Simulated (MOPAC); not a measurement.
# O2 (oxygen) at PM6-D3H4

Aim: the adiabatic ionisation energy of O2 (oxygen) at PM6-D3H4, from 2 runs. 

The results are computed with MOPAC 23.2.5.

7 further runs of the same task are left out: 7 set aside as unsound or not needed.

**What was measured.**

From NIST CCCBDB, for the gas: adiabatic ionisation energy 12.07 eV.

Huber and Herzberg, Constants of Diatomic Molecules quotes, for the gas: bond length 1.20752 Å.

The results are compared with them further down.

## Step 1: The system as given

O2: 2 atoms, total charge 0, spin state triplet. SMILES: `O=O`. All atoms were displaced at random from a relaxed shape. The run starts from this shape.

Bond lengths: O1–O2 1.204 Å.

## Step 2: A geometry optimisation at PM6-D3H4

mol.mop reads:

```
ef gnorm=0.02 triplet uhf cycles=300 mullik precise disp pm6-d3h4 aux(precision=6) t=10m threads=1
O2 optimise
O=O
O      0.503696    -0.158564     0.270083
O     -0.519332     0.154856    -0.281445
```

Launch:

```sh
$ mopac mol.mop
```

mol.out:

```text
MOPAC v23.2.5
PM6-D3H4 CALCULATION RESULTS

 *  PM6-D3H4   - CORRECT DISPERSION AND HYDROGEN BOND TERMS USING THE D3H4 METHOD
 *  TRIPLET    - SPIN STATE DEFINED AS A TRIPLET
 *  UHF        - UNRESTRICTED HARTREE-FOCK CALCULATION
 *  PRECISE    - TIGHTER CRITERIA TO BE USED
 *  EF         - USE EF ROUTINE FOR MINIMUM SEARCH
 *  THREADS=1  - MULTI-THREADING NOT USED
 *  CYCLES=    - DO A MAXIMUM OF 300 STEPS
 *  GNORM      - EXIT WHEN GRADIENT NORM DROPS BELOW 0.020
 *  AUX        - OUTPUT AUXILIARY INFORMATION
 *  DISP       - PRINT DISPERSION AND HYDROGEN BOND ENERGIES
 *  MULLIK     - THE MULLIKEN ANALYSIS TO BE PERFORMED
ef gnorm=0.02 triplet uhf cycles=300 mullik precise disp pm6-d3h4 aux(precision=6) t=10m threads=1
 O2 optimise
 O=O
   ATOM   CHEMICAL          X               Y               Z
  NUMBER   SYMBOL      (ANGSTROMS)     (ANGSTROMS)     (ANGSTROMS)

     1       O          0.50369600  *  -0.15856400  *   0.27008300  *
     2       O         -0.51933200  *   0.15485600  *  -0.28144500  *

          CARTESIAN COORDINATES

    NO.       ATOM           X           Y           Z

     1         O          0.5037     -0.1586      0.2701
     2         O         -0.5193      0.1549     -0.2814

           Empirical Formula: O2  =     2 atoms

      MOLECULAR POINT GROUP   :   D*h

 TRIPLET STATE CALCULATION

          UHF CALCULATION, NO. OF ALPHA ELECTRONS =    7
                           NO. OF BETA  ELECTRONS =    5

          Geometry optimization using EF

          DIAGONAL MATRIX USED AS START HESSIAN

 CYCLE:     1 TIME:   0.008 TIME LEFT: 10.00M  GRAD.:   188.099 HEAT: -10.33033
 CYCLE:     2 TIME:   0.000 TIME LEFT: 10.00M  GRAD.:   110.127 HEAT: -15.94888
 CYCLE:     3 TIME:   0.000 TIME LEFT: 10.00M  GRAD.:    26.432 HEAT: -17.33106
 CYCLE:     4 TIME:   0.000 TIME LEFT: 10.00M  GRAD.:     3.022 HEAT: -17.43425
 CYCLE:     5 TIME:   0.000 TIME LEFT: 10.00M  GRAD.:     0.094 HEAT: -17.43557
 CYCLE:     6 TIME:   0.000 TIME LEFT: 10.00M  GRAD.:     0.000 HEAT: -17.43557

     GRADIENT =  0.00048 IS LESS THAN CUTOFF =  0.02000

 -------------------------------------------------------------------------------
 ef gnorm=0.02 triplet uhf cycles=300 mullik precise disp pm6-d3h4 aux(precision=6) t=10m threads=1
 O2 optimise
 O=O

     GEOMETRY OPTIMISED USING EIGENVECTOR FOLLOWING (EF).
     SCF FIELD WAS ACHIEVED

                              PM6-D3H4 CALCULATION

          FINAL HEAT OF FORMATION =        -17.43557 KCAL/MOL =     -72.95042 KJ/MOL

          TOTAL ENERGY            =     -13379.17546 KCAL/MOL = ELECTRONIC ENERGY + CORE-CORE REPULSION
          ENERGY OF ATOMS         =      13361.73989 KCAL/MOL
                              SUM =        -17.43557 KCAL/MOL
          DISPERSION ENERGY       =         -0.00000 KCAL/MOL
                              SUM =        -17.43557 KCAL/MOL = FINAL HEAT OF FORMATION

          TOTAL ENERGY            =       -580.17596 EV
          ELECTRONIC ENERGY       =       -905.48150 EV
          CORE-CORE REPULSION     =        325.30554 EV
          COSMO AREA              =         48.88 SQUARE ANGSTROMS
          COSMO VOLUME            =         31.18 CUBIC ANGSTROMS

          GRADIENT NORM           =          0.00048          =       0.00034 PER ATOM
          IONIZATION POTENTIAL    =         10.815052 EV
          ALPHA SOMO LUMO (EV)    =        -10.815  1.241
          BETA  SOMO LUMO (EV)    =        -15.417  0.878
          NO. OF ALPHA ELECTRONS  =          7
          NO. OF BETA  ELECTRONS  =          5
          MOLECULAR WEIGHT        =         31.9988         POINT GROUP:  D*h

          MOLECULAR DIMENSIONS (Angstroms)

            Atom       Atom       Distance
            O     2    O     1     1.10537
            O     2    O     1     0.00000
            O     1    O     2     0.00000

          SCF CALCULATIONS        =          8

          WALL-CLOCK TIME         =      0.023 SECONDS
          COMPUTATION TIME        =      0.011 SECONDS

   ATOM   CHEMICAL          X               Y               Z
  NUMBER   SYMBOL      (ANGSTROMS)     (ANGSTROMS)     (ANGSTROMS)

     1       O          0.46862808  *  -0.14403592  *   0.23565624  *
     2       O         -0.48426408  *   0.14032792  *  -0.24701824  *

                             CARTESIAN COORDINATES

   1    O        0.468628076    -0.144035918     0.235656244
   2    O       -0.484264076     0.140327918    -0.247018244

           Empirical Formula: O2  =     2 atoms

      MOLECULAR POINT GROUP   :   D*h

          ALPHA EIGENVALUES
 -37.52445 -31.44454 -19.44452 -19.44452 -17.87548 -10.81505 -10.81505   1.24127

           BETA EIGENVALUES
 -33.89820 -26.83004 -15.77319 -15.77319 -15.41748   0.87841   0.87841   3.77819

              NET ATOMIC CHARGES AND DIPOLE CONTRIBUTIONS

  ATOM NO.   TYPE          CHARGE      No. of ELECS.   s-Pop       p-Pop
    1          O          -0.000000        6.0000     1.91624     4.08376
    2          O           0.000000        6.0000     1.91624     4.08376
 DIPOLE           X         Y         Z       TOTAL
 POINT-CHG.    -0.000     0.000    -0.000     0.000
 HYBRID         0.000    -0.000     0.000     0.000
 SUM           -0.000     0.000    -0.000     0.000

          ATOMIC ORBITAL ELECTRON POPULATIONS

     Atom    s        px        py        pz
    1  O   1.91624   1.19067   1.47245   1.42063
    2  O   1.91624   1.19067   1.47245   1.42063

                    (SZ)    =    1.000000
                    (S**2)  =    2.003120

          ATOMIC ORBITAL SPIN POPULATIONS

    Atom   Total    s     px     py     pz
         Atomic
    1  O  1.0000  0.015  0.117  0.466  0.402
    2  O  1.0000  0.015  0.117  0.466  0.402

           MULLIKEN POPULATION ANALYSIS

        MULLIKEN POPULATIONS AND CHARGES

      NO.  ATOM   POPULATION      CHARGE
        1    O     6.000000     -0.000000
        2    O     6.000000      0.000000

          Chemical-Potential Equalization

          Energy                    =   0.0000000000000000   kcal/mol
          Pot(1)                    =   0.0000000000000000   eV
          Dipole correction(1)      =  -0.0000000000000000   au

 *                    *
 * JOB ENDED NORMALLY *
 *                    *

 TOTAL JOB TIME:             0.02 SECONDS

 == MOPAC DONE ==
```

It took 0.04 s on 1 thread of AMD EPYC 9R45 (Zen 5), shared host.

Steps, from the record of the run:

```tsv
step	energy from the first frame kept (eV)	largest force (eV/Å)
0	0.0000	5.7677
1	-0.2436	3.3768
2	-0.3036	0.8105
3	-0.3081	0.0927
4	-0.3081	0.0029
5	-0.3081	0.0000
```

After the run. Bond lengths: O1–O2 1.105 Å.

## Step 3: The doublet cation: a geometry optimisation at PM6-D3H4

input.mop reads:

```
PM6-D3H4 DISP CHARGE=1 CYCLES=300 GNORM=0.05 AUX(PRECISION=9) THREADS=1
O2 optimise

O      0.468628 +1    -0.144036 +1     0.235656 +1
O     -0.484264 +1     0.140328 +1    -0.247018 +1
```

Launch:

```sh
$ mopac input.mop
```

input.out:

```text
MOPAC v23.2.5
PM6-D3H4 CALCULATION RESULTS

 *  PM6-D3H4   - CORRECT DISPERSION AND HYDROGEN BOND TERMS USING THE D3H4 METHOD
 *
 *
 *
 *                 CHARGE ON SYSTEM = +1
 *
 *
 *
 *  THREADS=1  - MULTI-THREADING NOT USED
 *  CYCLES=    - DO A MAXIMUM OF 300 STEPS
 *  GNORM      - EXIT WHEN GRADIENT NORM DROPS BELOW 0.050
 *  AUX        - OUTPUT AUXILIARY INFORMATION
 *  DISP       - PRINT DISPERSION AND HYDROGEN BOND ENERGIES
PM6-D3H4 DISP CHARGE=1 CYCLES=300 GNORM=0.05 AUX(PRECISION=9) THREADS=1
 O2 optimise

   ATOM   CHEMICAL          X               Y               Z
  NUMBER   SYMBOL      (ANGSTROMS)     (ANGSTROMS)     (ANGSTROMS)

     1       O          0.46862800  *  -0.14403600  *   0.23565600  *
     2       O         -0.48426400  *   0.14032800  *  -0.24701800  *

          CARTESIAN COORDINATES

    NO.       ATOM           X           Y           Z

     1         O          0.4686     -0.1440      0.2357
     2         O         -0.4843      0.1403     -0.2470

           Empirical Formula: O2  =     2 atoms

      MOLECULAR POINT GROUP   :   D*h

          UHF CALCULATION, NO. OF ALPHA ELECTRONS =    6
                           NO. OF BETA  ELECTRONS =    5

          Geometry optimization using EF

          DIAGONAL MATRIX USED AS START HESSIAN

 CYCLE:     1 TIME:   0.008 TIME LEFT:  2.00D  GRAD.:   216.984 HEAT:  230.7142
 CYCLE:     2 TIME:   0.000 TIME LEFT:  2.00D  GRAD.:   280.069 HEAT:  229.7578
 CYCLE:     3 TIME:   0.000 TIME LEFT:  2.00D  GRAD.:    58.563 HEAT:  224.5590
 CYCLE:     4 TIME:   0.000 TIME LEFT:  2.00D  GRAD.:    13.006 HEAT:  224.2148
 CYCLE:     5 TIME:   0.000 TIME LEFT:  2.00D  GRAD.:     0.712 HEAT:  224.1979
 CYCLE:     6 TIME:   0.000 TIME LEFT:  2.00D  GRAD.:     0.113 HEAT:  224.1978
 CYCLE:     7 TIME:   0.008 TIME LEFT:  2.00D  GRAD.:     0.147 HEAT:  224.1978
 CYCLE:     8 TIME:   0.000 TIME LEFT:  2.00D  GRAD.:     0.063 HEAT:  224.1978
 CYCLE:     9 TIME:   0.000 TIME LEFT:  2.00D  GRAD.:     0.031 HEAT:  224.1978

     GRADIENT =  0.03121 IS LESS THAN CUTOFF =  0.05000

 -------------------------------------------------------------------------------
 PM6-D3H4 DISP CHARGE=1 CYCLES=300 GNORM=0.05 AUX(PRECISION=9) THREADS=1
 O2 optimise

     GEOMETRY OPTIMISED USING EIGENVECTOR FOLLOWING (EF).
     SCF FIELD WAS ACHIEVED

                              PM6-D3H4 CALCULATION

          FINAL HEAT OF FORMATION =        224.19783 KCAL/MOL =     938.04374 KJ/MOL

          TOTAL ENERGY            =     -13137.54205 KCAL/MOL = ELECTRONIC ENERGY + CORE-CORE REPULSION
          ENERGY OF ATOMS         =      13361.73989 KCAL/MOL
                              SUM =        224.19783 KCAL/MOL
          DISPERSION ENERGY       =         -0.00000 KCAL/MOL
                              SUM =        224.19783 KCAL/MOL = FINAL HEAT OF FORMATION

          TOTAL ENERGY            =       -569.69774 EV
          ELECTRONIC ENERGY       =       -909.32826 EV
          CORE-CORE REPULSION     =        339.63052 EV
          COSMO AREA              =         48.40 SQUARE ANGSTROMS
          COSMO VOLUME            =         30.69 CUBIC ANGSTROMS

          GRADIENT NORM           =          0.03121          =       0.02207 PER ATOM
          IONIZATION POTENTIAL    =         18.485533 EV
          ALPHA SOMO LUMO (EV)    =        -18.486-10.145
          BETA  SOMO LUMO (EV)    =        -24.237 -9.263
          NO. OF ALPHA ELECTRONS  =          6
          NO. OF BETA  ELECTRONS  =          5
          MOLECULAR WEIGHT        =         31.9988         POINT GROUP:  D*h

          MOLECULAR DIMENSIONS (Angstroms)

            Atom       Atom       Distance
            O     2    O     1     1.02730
            O     2    O     1     0.00000
            O     2    O     1     0.00000

          SCF CALCULATIONS        =         11

          WALL-CLOCK TIME         =      0.023 SECONDS
          COMPUTATION TIME        =      0.011 SECONDS

   ATOM   CHEMICAL          X               Y               Z
  NUMBER   SYMBOL      (ANGSTROMS)     (ANGSTROMS)     (ANGSTROMS)

     1       O          0.44101100  *  -0.13229239  *   0.20733829  *
     2       O         -0.45664700  *   0.12858439  *  -0.21870029  *

                             CARTESIAN COORDINATES

   1    O        0.441011004    -0.132292393     0.207338295
   2    O       -0.456647004     0.128584393    -0.218700295

           Empirical Formula: O2  =     2 atoms

      MOLECULAR POINT GROUP   :   D*h

          ALPHA EIGENVALUES
 -49.84149 -41.47956 -28.99915 -28.76823 -25.47506 -18.48553 -10.14547  -6.96633

           BETA EIGENVALUES
 -48.09050 -39.20790 -27.95340 -26.25114 -24.23698  -9.26294  -7.56068  -5.61108

              NET ATOMIC CHARGES AND DIPOLE CONTRIBUTIONS

  ATOM NO.   TYPE          CHARGE      No. of ELECS.   s-Pop       p-Pop
    1          O           0.500000        5.5000     1.89846     3.60154
    2          O           0.500000        5.5000     1.89846     3.60154
 DIPOLE           X         Y         Z       TOTAL
 POINT-CHG.    -0.000     0.000    -0.000     0.000
 HYBRID        -0.000     0.000    -0.000     0.000
 SUM           -0.000     0.000    -0.000     0.000

          ATOMIC ORBITAL ELECTRON POPULATIONS

     Atom    s        px        py        pz
    1  O   1.89846   1.13548   1.43751   1.02854
    2  O   1.89846   1.13548   1.43751   1.02854

                    (SZ)    =    0.500000
                    (S**2)  =    0.750722

          ATOMIC ORBITAL SPIN POPULATIONS

    Atom   Total    s     px     py     pz
         Atomic
    1  O  0.5000  0.008  0.052  0.430  0.010
    2  O  0.5000  0.008  0.052  0.430  0.010

 *                    *
 * JOB ENDED NORMALLY *
 *                    *

 TOTAL JOB TIME:             0.03 SECONDS

 == MOPAC DONE ==
```

Wall time 0.06 s (1 thread of AMD EPYC 9R45 (Zen 5), shared host).

The path in brief:

```tsv
step	energy from the first frame kept (eV)	largest force (eV/Å)
0	0.0000	6.6534
1	-0.0415	8.5878
2	-0.2669	1.7957
3	-0.2818	0.3988
4	-0.2826	0.0218
5	-0.2826	0.0035
6	-0.2826	0.0045
7	-0.2826	0.0019
8	-0.2826	0.0010
```

After the run. Bond lengths: O1–O2 1.027 Å.

## Step 4: What came out

At PM6-D3H4:

```
                                                               quantity           value
                               run 1, PM6-D3H4: total energy at the end    -21.32107 Eh
                                         run 1, PM6-D3H4: dipole moment          0.00 D
                            run 1, PM6-D3H4: HOMO energy (over α and β)       -10.81 eV
                            run 1, PM6-D3H4: LUMO energy (over α and β)         0.88 eV
                                           run 1, PM6-D3H4: bond length         1.105 Å
                                     run 1, PM6-D3H4: heat of formation  -17.4 kcal/mol
                                                  run 1, PM6-D3H4: ⟨S²⟩           2.003
                                doublet cation: total energy at the end    -20.93601 Eh
                             doublet cation: HOMO energy (over α and β)       -18.49 eV
                                            doublet cation: bond length         1.027 Å
                                      doublet cation: heat of formation  224.2 kcal/mol
                                                   doublet cation: ⟨S²⟩           0.751
adiabatic ionisation energy (to the doublet cation, no zero-point term)       10.478 eV
```

In words: The adiabatic ionisation energy (to the doublet cation, no zero-point term) is 10.48 eV (242 kcal/mol). The measured adiabatic value is 12.07 eV (NIST CCCBDB), which includes the change in zero-point energy. The optimisation (run 1, PM6-D3H4) took 5 steps and changed the energy by -0.308 eV. The measured bond length is 1.208 Å (Huber and Herzberg, Constants of Diatomic Molecules); the computed value is 0.102 Å (8 %) too low. The optimisation (doublet cation) took 8 steps and changed the energy by -0.283 eV.
